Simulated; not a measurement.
# C4H3FS: a spread of methods and bases, part 2 of 2

Gaussian basis; the settings change from run to run. The steps go on from the part before.

## (6) wB97X-V/def2-TZVP

Set apart from the defaults: density fitting with cc-pVTZ-jkfit, high accuracy, the search for lower states set to full.

in.yaml reads:

```yaml
crystal:
  periodic: [false, false, false]
  atoms:
    - {symbol: F, position_ang: [1.978823, 0.831721, -1.512981]}
    - {symbol: C, position_ang: [0.935783, 0.502322, -0.766527]}
    - {symbol: C, position_ang: [0.746130, -0.665090, -0.104743]}
    - {symbol: C, position_ang: [-0.492416, -0.653188, 0.590454]}
    - {symbol: C, position_ang: [-1.186393, 0.505458, 0.431748]}
    - {symbol: S, position_ang: [-0.351487, 1.618360, -0.569402]}
    - {symbol: H, position_ang: [1.454594, -1.480951, -0.117700]}
    - {symbol: H, position_ang: [-0.851364, -1.481002, 1.186936]}
    - {symbol: H, position_ang: [-2.145270, 0.776069, 0.845115]}
basis:
  gaussian: {orbitals: def2-TZVP, fitting: {mean_field: cc-pVTZ-jkfit}}
hamiltonian: {xc: {name: wB97X-V}}
accuracy: high
scf: {lower_state_search: full}
```

Launch:

```sh
$ dft run in.yaml --threads 4 --pin off --events-out ev --progress --plain --max-ram 10444MiB
```

The program printed, shortened:

```text
Functional definition: wB97X-V
  name "wB97X-V"
  cite "Mardirossian & Head-Gordon, Phys. Chem. Chem. Phys. 16, 9904 (2014) doi:10.1039/C3CP54374A"
  cite "Becke, J. Chem. Phys. 107, 8554 (1997) doi:10.1063/1.475007"
  cite "Vydrov & Van Voorhis, J. Chem. Phys. 133, 244103 (2010) doi:10.1063/1.3521275"
[...]
      + integral(e_c_pw_opposite_spin*poly(b97_u_opposite, cos0, cos1)) + vv10(b, c)
606 factors; integrals over basis functions are off by at most 8.3e-1 eV
606 factors; integrals over basis functions are off by at most 7.6e-8 eV
[...]
mean field -17747.58448015 eV, -652.2116999006 hartree, gradient 4.6e-8 eV, S^2 0.000000; 0 other end points of the search recorded, 0 dependent functions left out
reference -17747.58447999 eV, -652.2116998948 hartree; 26, 26 occupied and 184, 184 virtual orbitals, 606 factors
Total energy: -17747.58447999 eV, -652.2116998948 hartree
```

It took 24 s on 4 threads of Arm Neoverse V1, shared host; peak memory 0.73 GiB.

## (7) r2SCAN/cc-pVTZ-DK

This run has charge -1, multiplicity 2, a grid of angular degree 23.

Changes to in.yaml since step 6:

```diff
@@ -13,5 +13,6 @@
 basis:
-  gaussian: {orbitals: def2-TZVP, fitting: {mean_field: cc-pVTZ-jkfit}}
-hamiltonian: {xc: {name: wB97X-V}}
-accuracy: high
-scf: {lower_state_search: full}
+  gaussian: {orbitals: cc-pVTZ-DK, final_grid: {core_spheres: 8, valence_spheres: 7, degree: 23}}
+total_charge: -1
+magnetization: {spin_polarized: true, initial_magnetization: 1}
+hamiltonian: {xc: {name: r2SCAN}}
+output: {forces: true}
```

Same command.

The program printed, shortened:

```text
Functional definition: r2SCAN
  name "r2SCAN"
  cite "Furness, Kaplan, Ning, Perdew & Sun, J. Phys. Chem. Lett. 11, 8208 (2020) doi:10.1021/acs.jpclett.0c02405"
  cite "Furness, Kaplan, Ning, Perdew & Sun, J. Phys. Chem. Lett. 11, 9248 (2020) doi:10.1021/acs.jpclett.0c03077"
  parent r2scan
[...]
1256 factors; their error is unknown
[...]
mean field -17778.97609041 eV, -653.3653202997 hartree, gradient 1.9e-5 eV, S^2 0.764543; 5 other end points of the search recorded, 0 dependent functions left out
[...]
reference -17778.97609991 eV, -653.3653206489 hartree; 27, 26 occupied and 199, 200 virtual orbitals, 1256 factors
Total energy: -17778.97609991 eV, -653.3653206489 hartree
Relativity: scalar
Atom 0 at     1.978823     0.831721    -1.512981 Å, force     1.733982     0.603531    -1.268060 eV/Å
Atom 1 at     0.935783     0.502322    -0.766527 Å, force    -0.301616    -0.106960     0.221861 eV/Å
Atom 2 at     0.746130    -0.665090    -0.104743 Å, force    -0.897312    -1.517224     1.230124 eV/Å
Atom 3 at    -0.492416    -0.653188     0.590454 Å, force     1.833945    -2.310891     0.059729 eV/Å
Atom 4 at    -1.186393     0.505458     0.431748 Å, force    -2.062113     0.932434     0.723165 eV/Å
Atom 5 at    -0.351487     1.618360    -0.569402 Å, force    -0.360228     2.603858    -1.034315 eV/Å
Atom 6 at     1.454594    -1.480951    -0.117700 Å, force     0.038271    -0.107131     0.029597 eV/Å
Atom 7 at    -0.851364    -1.481002     1.186936 Å, force     0.021285    -0.124383     0.046965 eV/Å
Atom 8 at    -2.145270     0.776069     0.845115 Å, force    -0.006213     0.026766    -0.009065 eV/Å
Dipole moment:     0.169705     0.003734    -0.097852 e Å
```

Run time: 11 s. Hardware: 4 threads of Arm Neoverse V1, shared host; peak memory 0.51 GiB.

Largest force 2.951 eV/Å, ⟨S²⟩ 0.765.

## (8) PBE0-DH/cc-pVTZ-DK

This run has charge -1, multiplicity 2, atoms shaken by 0.08 Å.

in.yaml reads:

```yaml
crystal:
  periodic: [false, false, false]
  atoms:
    - {symbol: F, position_ang: [1.913277, 0.837487, -1.482906]}
    - {symbol: C, position_ang: [0.950292, 0.434829, -0.836686]}
    - {symbol: C, position_ang: [0.792933, -0.669574, -0.167898]}
    - {symbol: C, position_ang: [-0.450003, -0.598119, 0.510630]}
    - {symbol: C, position_ang: [-1.247622, 0.446555, 0.353824]}
    - {symbol: S, position_ang: [-0.351206, 1.537114, -0.574143]}
    - {symbol: H, position_ang: [1.565132, -1.565116, -0.197621]}
    - {symbol: H, position_ang: [-0.904093, -1.317121, 1.368499]}
    - {symbol: H, position_ang: [-2.196014, 0.840981, 0.946797]}
basis:
  gaussian: {orbitals: cc-pVTZ-DK}
total_charge: -1
magnetization: {spin_polarized: true, initial_magnetization: 1}
hamiltonian: {xc: {name: PBE0-DH}}
```

Same command.

The program printed, shortened:

```text
Functional definition: PBE0-DH
  name "PBE0-DH"
  cite "Brémond & Adamo, J. Chem. Phys. 135, 024106 (2011) doi:10.1063/1.3604569"
  cite "Perdew, Burke & Ernzerhof, Phys. Rev. Lett. 77, 3865 (1996) doi:10.1103/PhysRevLett.77.3865"
[...]
1339 factors; integrals over basis functions are off by at most 9.2e-4 eV
[...]
mean field -17765.17156959 eV, -652.8580135167 hartree, gradient 6.4e-6 eV, S^2 0.781413; 6 other end points of the search recorded, 0 dependent functions left out
10 core orbitals not correlated: weight in the atoms' cores, before any rotation towards them, 1.000 or more for the frozen orbitals, at most 0.000 for the correlated occupied ones
reference -17765.17158706 eV, -652.8580141586 hartree; 17, 16 occupied and 199, 200 virtual orbitals, 1339 factors
second order -35.53774994 eV of doubles, -0.00000000 eV of singles
Total energy: -17769.61380580 eV, -653.0212626863 hartree
Relativity: scalar
```

Wall time 14 s (4 threads of Arm Neoverse V1, shared host); peak memory 0.73 GiB.

⟨S²⟩ 0.781.

## (9) B3LYP/x2c-TZVPPall

Set apart from the defaults: charge +1, multiplicity 2, high accuracy.

in.yaml reads:

```yaml
crystal:
  periodic: [false, false, false]
  atoms:
    - {symbol: F, position_ang: [1.978823, 0.831721, -1.512981]}
    - {symbol: C, position_ang: [0.935783, 0.502322, -0.766527]}
    - {symbol: C, position_ang: [0.746130, -0.665090, -0.104743]}
    - {symbol: C, position_ang: [-0.492416, -0.653188, 0.590454]}
    - {symbol: C, position_ang: [-1.186393, 0.505458, 0.431748]}
    - {symbol: S, position_ang: [-0.351487, 1.618360, -0.569402]}
    - {symbol: H, position_ang: [1.454594, -1.480951, -0.117700]}
    - {symbol: H, position_ang: [-0.851364, -1.481002, 1.186936]}
    - {symbol: H, position_ang: [-2.145270, 0.776069, 0.845115]}
basis:
  gaussian: {orbitals: x2c-TZVPPall}
total_charge: 1
magnetization: {spin_polarized: true, initial_magnetization: 1}
hamiltonian: {xc: {name: B3LYP}}
accuracy: high
output: {forces: true}
```

Launched as before.

The program printed, shortened:

```text
Functional definition: B3LYP
  name "B3LYP"
  cite "Stephens, Devlin, Chabalowski & Frisch, J. Phys. Chem. 98, 11623 (1994) doi:10.1021/j100096a001"
  cite "Becke, Phys. Rev. A 38, 3098 (1988) doi:10.1103/PhysRevA.38.3098"
  cite "Lee, Yang & Parr, Phys. Rev. B 37, 785 (1988) doi:10.1103/PhysRevB.37.785"
  cite "Vosko, Wilk & Nusair, Can. J. Phys. 58, 1200 (1980) doi:10.1139/p80-159"
[...]
4142 factors; integrals over basis functions are off by at most 1.2e-8 eV
[...]
mean field -17776.78694898 eV, -653.2848708361 hartree, gradient 4.5e-8 eV, S^2 0.760485; 2 other end points of the search recorded, 0 dependent functions left out
[...]
reference -17776.78698755 eV, -653.2848722534 hartree; 26, 25 occupied and 213, 214 virtual orbitals, 4142 factors
Total energy: -17776.78698755 eV, -653.2848722534 hartree
Relativity: scalar
Atom 0 at     1.978823     0.831721    -1.512981 Å, force    -1.340749    -0.533821     1.012446 eV/Å
Atom 1 at     0.935783     0.502322    -0.766527 Å, force     1.431516     1.788262    -1.662266 eV/Å
Atom 2 at     0.746130    -0.665090    -0.104743 Å, force    -1.212075    -2.265309     1.765903 eV/Å
Atom 3 at    -0.492416    -0.653188     0.590454 Å, force     2.364072    -2.286283    -0.253533 eV/Å
Atom 4 at    -1.186393     0.505458     0.431748 Å, force    -0.457014     1.816189    -0.604014 eV/Å
Atom 5 at    -0.351487     1.618360    -0.569402 Å, force    -0.736419     1.530716    -0.310609 eV/Å
Atom 6 at     1.454594    -1.480951    -0.117700 Å, force    -0.040198    -0.030634     0.037318 eV/Å
Atom 7 at    -0.851364    -1.481002     1.186936 Å, force     0.065624    -0.006918    -0.033434 eV/Å
Atom 8 at    -2.145270     0.776069     0.845115 Å, force    -0.074759    -0.012201     0.048189 eV/Å
Dipole moment:    -0.434748    -0.369794     0.421558 e Å
```

Run time: 34 s. Hardware: 4 threads of Arm Neoverse V1, shared host; peak memory 1.9 GiB.

Largest force 3.299 eV/Å, ⟨S²⟩ 0.760.

## (10) revPBE/cc-pVDZ

Changes to in.yaml since step 9:

```diff
@@ -13,7 +13,4 @@
 basis:
-  gaussian: {orbitals: x2c-TZVPPall}
-total_charge: 1
-magnetization: {spin_polarized: true, initial_magnetization: 1}
-hamiltonian: {xc: {name: B3LYP}}
-accuracy: high
+  gaussian: {orbitals: cc-pVDZ}
+hamiltonian: {xc: {name: revPBE}}
 output: {forces: true}
```

Same command.

The program printed, shortened:

```text
Functional definition: revPBE
  name "revPBE"
  cite "Zhang & Yang, Phys. Rev. Lett. 80, 890 (1998) doi:10.1103/PhysRevLett.80.890"
  cite "Perdew, Burke & Ernzerhof, Phys. Rev. Lett. 77, 3865 (1996) doi:10.1103/PhysRevLett.77.3865"
[...]
1281 factors; their error is unknown
[...]
mean field -17744.72168541 eV, -652.1064941346 hartree, gradient 2.8e-5 eV, S^2 0.000000; 0 other end points of the search recorded, 0 dependent functions left out
[...]
reference -17744.72171917 eV, -652.1064953752 hartree; 26, 26 occupied and 77, 77 virtual orbitals, 1281 factors
Total energy: -17744.72171917 eV, -652.1064953752 hartree
Atom 0 at     1.978823     0.831721    -1.512981 Å, force     0.889971     0.324289    -0.657313 eV/Å
Atom 1 at     0.935783     0.502322    -0.766527 Å, force     0.248424     0.062141    -0.172312 eV/Å
Atom 2 at     0.746130    -0.665090    -0.104743 Å, force     0.036677    -0.683103     0.307498 eV/Å
Atom 3 at    -0.492416    -0.653188     0.590454 Å, force     0.158186    -0.630915     0.206928 eV/Å
Atom 4 at    -1.186393     0.505458     0.431748 Å, force    -0.593144     0.219359     0.232207 eV/Å
Atom 5 at    -0.351487     1.618360    -0.569402 Å, force    -0.379034     1.422229    -0.461408 eV/Å
Atom 6 at     1.454594    -1.480951    -0.117700 Å, force     0.377166    -0.431480    -0.007931 eV/Å
Atom 7 at    -0.851364    -1.481002     1.186936 Å, force    -0.196604    -0.450460     0.325388 eV/Å
Atom 8 at    -2.145270     0.776069     0.845115 Å, force    -0.541642     0.167940     0.226944 eV/Å
Dipole moment:    -0.143627    -0.112549     0.134645 e Å
```

It took 1.1 s on 4 threads of Arm Neoverse V1, shared host; peak memory 0.51 GiB.

Largest force 1.542 eV/Å, dipole 1.09 D.

## (11) The runs in one table

```csv
level,charge,multiplicity,geometry,functions,energy (eV),time
B2PLYP/def2-SVPD,0,1,shaken,154,-17729.730,8 s
PBE0-DH/ANO-RCC-VTZP,0,1,relaxed,226,-17773.591,3.6 min
PBE-QIDH/def2-SVP,0,1,shaken,103,-17722.409,3.7 s
BLYP/def2-mTZVPP,1,2,shaken,142,-17739.630,15 s
wB97X-V/def2-TZVP,0,1,relaxed,210,-17747.584,24 s
r2SCAN/cc-pVTZ-DK,-1,2,relaxed,226,-17778.976,11 s
PBE0-DH/cc-pVTZ-DK,-1,2,shaken,226,-17769.614,14 s
B3LYP/x2c-TZVPPall,1,2,relaxed,239,-17776.787,34 s
revPBE/cc-pVDZ,0,1,relaxed,103,-17744.722,1.1 s
```

## (12) Summary of results

What follows sums up all 2 parts.

| quantity | value |
| --- | --- |
| runs | 9 |
| quickest | revPBE/cc-pVDZ, 1.1 s |
| slowest | PBE0-DH/ANO-RCC-VTZP, 3.6 min |
| spread of total energies, same state and geometry | 28.9 eV |
| dipole, same state and geometry | 1.09 to 1.57 D |

**Reading.** PBE0-DH/ANO-RCC-VTZP took 196 times as long as revPBE/cc-pVDZ. The jobs differ in tasks and options as well as level. The totals spread over 29 eV; they can't be compared across methods or bases. Some of these runs are scalar-relativistic and others not, which shifts the totals of all-electron atoms past neon by eV; core potentials, where a basis has them, take the core out of the total altogether. At the PBE0-D4/def2-TZVP geometry and in the same state, runs without warnings or point charges leave forces up to 1.54 eV/Å (revPBE/cc-pVDZ), against 4.4 eV/Å where the atoms were moved.
